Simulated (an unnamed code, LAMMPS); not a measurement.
2H MoS2: properties by level of theory

Reference values: lattice constant a 3.16 Å (measured, 300 K, not corrected to a static lattice; as tabulated in arXiv:1605.07067); lattice parameter c 12.294 Å (measured, 300 K, not corrected to a static lattice; as tabulated in arXiv:1605.07067).

| level (code) | lattice constant a (Å) | c axis length (Å) |
|---|---|---|
| REBO MoS.rebomos (LAMMPS) | 3.166 | 12.173 |
| r²SCAN (unnamed code) | ? | 12.986 |
| r²SCAN-D4 (unnamed code) | ? | 12.489 |

Q: Fill in the missing entries.

A: 
- r²SCAN (unnamed code), lattice constant a (Å): 3.184
- r²SCAN-D4 (unnamed code), lattice constant a (Å): 3.174

Differences from the reference values (errors of the level alone only where the reference is corrected to a static lattice):

| level | lattice constant a (%) | lattice parameter c (%) |
|---|---|---|
| REBO MoS.rebomos | +0.19 | -0.98 |
| r²SCAN | +0.76 | +5.63 |
| r²SCAN-D4 | +0.44 | +1.59 |

Nearest: lattice constant a, not ranked (reference at room or unstated temperature); lattice parameter c, not ranked (reference at room or unstated temperature). Empirical potentials aren't ranked on values they can be fitted to.

Empirical potentials (REBO MoS.rebomos) are fitted to chosen data: where that held the value shown, agreement is built in, and what lay outside the fit can be far off.

Caveats: for a layered or molecular solid the relaxed cell lies over 5 % above the published volume, where the minimum can be shallow (r²SCAN); the cell comes from a level without a dispersion term, which matters for the spacing of layers, chains or molecules (r²SCAN); the structure is the same 2H stacking as in the r²SCAN rows, with a shorter c axis (REBO MoS.rebomos). The unnamed code's density-functional and Hartree–Fock values are scalar-relativistic unless marked +SOC, with PAW data made under PBE.

The crystal itself was run without spin with r²SCAN; a magnetic state was not tried in these runs.

Differences are worked out from the printed values.

Static lattice: no zero-point or thermal effects.
